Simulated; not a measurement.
# BH3F (doublet): one geometry, many settings at distance B1–H4 along a hydrogen transfer = 1.110 Å

Aim: run BH3F (doublet) at one geometry under a spread of methods and options, and see what each costs and gives.

Computed with an electronic-structure code, Gaussian basis. Level: the settings change from run to run.

16 further runs of the same task are left out: 9 for a known fault of the program, 1 for a mislabelled method, 5 that didn't finish, 1 set aside as unsound or not needed.

## (1) The system

The geometry derives from fragments relaxed apart (PBE0/def2-TZVP) and kept rigid, so it is no stationary point. A hydrogen atom is moved between rigid fragments.

5 atoms, charge 0, spin multiplicity 2.

Atoms are counted from 1 here; the program's logs count them from 0.

Bond lengths: B1–H2 1.193 Å, B1–H3 1.193 Å, B1–H4 1.110 Å. Angles: H2–B1–H3 120.0°, H2–B1–H4 120.0°, H3–B1–H4 120.0°.

As a file:

```csv
atom,x (Å),y (Å),z (Å)
B1,-1.5522,0.0000,0.0000
H2,-2.1490,1.0336,0.0000
H3,-2.1490,-1.0336,0.0000
H4,-0.4422,0.0000,0.0000
F5,1.1348,0.0000,0.0000
```

## (2) HF/cc-pVDZ

File in.yaml:

```yaml
crystal:
  periodic: [false, false, false]
  atoms:
    - {symbol: B, position_ang: [-1.552226, 0.000000, 0.000000]}
    - {symbol: H, position_ang: [-2.148959, 1.033571, 0.000000]}
    - {symbol: H, position_ang: [-2.148959, -1.033571, 0.000000]}
    - {symbol: H, position_ang: [-0.442226, 0.000000, 0.000000]}
    - {symbol: F, position_ang: [1.134774, 0.000000, 0.000000]}
basis:
  gaussian: {orbitals: cc-pVDZ}
magnetization: {spin_polarized: false, initial_magnetization: 1}
hamiltonian: {xc: hf}
output: {orbitals: {seedname: orbitals}}
```

On the command line:

```bash
> dft run in.yaml --threads 1 --pin off --events-out ev --progress --plain --max-ram 2393MiB
```

The log of the run:

```text
Functional definition: HF
  name "HF"
  cite "Fock, Z. Phys. 61, 126 (1930) doi:10.1007/BF01340294"
  parent pbe
  exchange = exact_x
  correlation = 0
386 factors; integrals over basis functions are off by at most 1.1e-3 eV
mean field evaluation 1: about -3415.6037 eV, gradient 3.2e1 eV
mean field evaluation 2: about -3415.6252 eV, gradient 3.2e1 eV
mean field evaluation 4: about -3420.6228 eV, gradient 1.3e1 eV
mean field evaluation 8: about -3421.6103 eV, gradient 7.3e-1 eV
mean field evaluation 16: about -3421.6176 eV, gradient 6.6e-5 eV
mean field evaluation 32: about -3421.4256 eV, gradient 5.2e-1 eV
mean field evaluation 64: about -3421.1238 eV, gradient 1.7e-1 eV
mean field evaluation 96: about -3421.1237 eV, gradient 1.4e-1 eV
mean field -3421.61761779 eV, -125.7421281982 hartree, gradient 7.7e-6 eV, S^2 0.750000; 4 other end points of the search recorded, 0 dependent functions left out
reference -3421.61761779 eV, -125.7421281982 hartree; 9, 8 occupied and 34, 35 virtual orbitals, 386 factors
Total energy: -3421.61761779 eV, -125.7421281982 hartree
```

Run time: 0.24 s. Hardware: 1 thread of AMD EPYC 9R45, shared host.

## (3) BCCD on UHF/cc-pVDZ

Changes to in.yaml since step 2:

```diff
@@ -10,4 +10,3 @@
   gaussian: {orbitals: cc-pVDZ}
-magnetization: {spin_polarized: false, initial_magnetization: 1}
-hamiltonian: {xc: hf}
-output: {orbitals: {seedname: orbitals}}
+magnetization: {spin_polarized: true, initial_magnetization: 1}
+correlation: {method: bccd, electrons: outside_noble_gas}
```

The command is unchanged.

The log of the run (excerpt; [...] marks lines left out):

```text
Functional definition: HF
  name "HF"
  cite "Fock, Z. Phys. 61, 126 (1930) doi:10.1007/BF01340294"
  parent pbe
[...]
386 factors; integrals over basis functions are off by at most 1.1e-3 eV
[...]
mean field -3421.74549081 eV, -125.7468274449 hartree, gradient 1.1e-6 eV, S^2 0.756315; 12 other end points of the search recorded, 0 dependent functions left out
determinant -3421.74549081 eV, -125.7468274449 hartree, with singles and doubles -3429.27517562 eV, -126.0235382579 hartree
determinant -3421.22546344 eV, -125.7277167914 hartree, with singles and doubles -3428.58635082 eV, -125.9982244133 hartree
determinant -3421.21791250 eV, -125.7274392997 hartree, with singles and doubles -3428.58016692 eV, -125.9979971592 hartree
2 core orbitals not correlated: weight in the atoms' cores, before any rotation towards them, 1.000 or more for the frozen orbitals, at most 0.000 for the correlated occupied ones
reference -3421.74549081 eV, -125.7468274449 hartree; 7, 6 occupied and 34, 35 virtual orbitals, 386 factors
second order -6.54981717 eV of doubles, -0.00000000 eV of singles
cycle   1  -7.51996619 eV  change    9.7e-3 eV  update   5.8e-3
[...]
cycle   8  -7.51972720 eV  change   -1.4e-5 eV  update   1.6e-5
Total energy: -3429.26521801 eV, -126.0231723226 hartree
```

Run time: 1.5 s. Hardware: 1 thread of AMD EPYC 9R45, shared host.

From the report: ⟨S²⟩ of the determinant 0.756 (pure doublet: 0.75); correlation -7.5197 eV; largest double amplitude 0.04.

## (4) NEVPT2(3,6)/cc-pVDZ

Changes to in.yaml since step 3:

```diff
@@ -9,4 +9,4 @@
 basis:
-  gaussian: {orbitals: cc-pVDZ}
-magnetization: {spin_polarized: true, initial_magnetization: 1}
-correlation: {method: bccd, electrons: outside_noble_gas}
+  gaussian: {orbitals: cc-pVDZ, point_charges: [{charge: 1.00, position_ang: [3.950, 0.043, 0.313]}]}
+magnetization: {spin_polarized: false, initial_magnetization: 1}
+correlation: {method: sc_nevpt2, electrons: outside_noble_gas, active_space: {window: {electrons: 3, orbitals: 6}, states: [{multiplicity: 2, weights: [0.5, 0.5, 1]}, {multiplicity: 4, weights: [1]}]}}
```

Launched as before.

The log of the run (excerpt; [...] marks lines left out):

```text
Functional definition: HF
  name "HF"
  cite "Fock, Z. Phys. 61, 126 (1930) doi:10.1007/BF01340294"
  parent pbe
[...]
743 factors; integrals over basis functions are off by at most 2.5e-7 eV
[...]
mean field -3421.65410276 eV, -125.7434689959 hartree, gradient 2.4e-6 eV, S^2 0.750000; 8 other end points of the search recorded, 0 dependent functions left out
reference -3421.65410276 eV, -125.7434689959 hartree; 9, 8 occupied and 34, 35 virtual orbitals, 743 factors
state -3421.86574171 eV, -125.7512465841 hartree
state -3416.32736113 eV, -125.5477148518 hartree
state -3416.24694855 eV, -125.5447597437 hartree
state -3421.86574171 eV, -125.7512465841 hartree; corrected -3428.66614443 eV, -126.0011567746 hartree
state -3416.32736113 eV, -125.5477148518 hartree; corrected -3424.19735464 eV, -125.8369317788 hartree
state -3416.24694855 eV, -125.5447597437 hartree; corrected -3423.12000170 eV, -125.7973397883 hartree
state -3416.27962860 eV, -125.5459607135 hartree
state -3416.27962860 eV, -125.5459607135 hartree; corrected -3423.11484158 eV, -125.7971501574 hartree
[...]
an earlier search ended where averaged states of different weights were degenerate, so these states were given the mean of their weights and the orbitals were optimised with it; in the result, neighbours among these states lie up to 8.0e-2 eV apart
Total energy: -3424.31197702 eV, -125.8411440734 hartree
```

Wall time 6 s (1 thread of AMD EPYC 9R45, shared host).

From the report: 90 determinants; active occupations (of the averaged states) 1.26, 1.13, 0.58, 0.02, 0.01, 0.00.

## (5) All runs side by side

Where basis and cores are those of an earlier UCCSDT(Q)/cc-pVDZ run (-3429.3848 eV), and the state is the same kind, the miss against it is given.

```csv
level,correlated,functions,energy (eV),from UCCSDT(Q) (meV),time
HF/cc-pVDZ,,43,-3421.6176,7767.2,0.24 s
BCCD on UHF/cc-pVDZ,outside noble gas,43,-3429.2652,119.6,1.5 s
"NEVPT2(3,6)/cc-pVDZ (mean of several states, beside a point charge)",outside noble gas,43,-3424.3120,,6 s
```

## (6) Outcome

| quantity | value |
| --- | --- |
| runs | 3 |
| quickest | HF/cc-pVDZ, 0.24 s |
| slowest | NEVPT2(3,6)/cc-pVDZ (mean of several states, beside a point charge), 6 s |

**Reading.** Total energies in different bases, with other cores or another treatment of relativity can't be set against each other. NEVPT2(3,6)/cc-pVDZ (mean of several states, beside a point charge) took 25 times as long as HF/cc-pVDZ; the jobs differ in more than the method. Hartree-Fock, CASSCF and CASCI lack dynamic correlation by design.
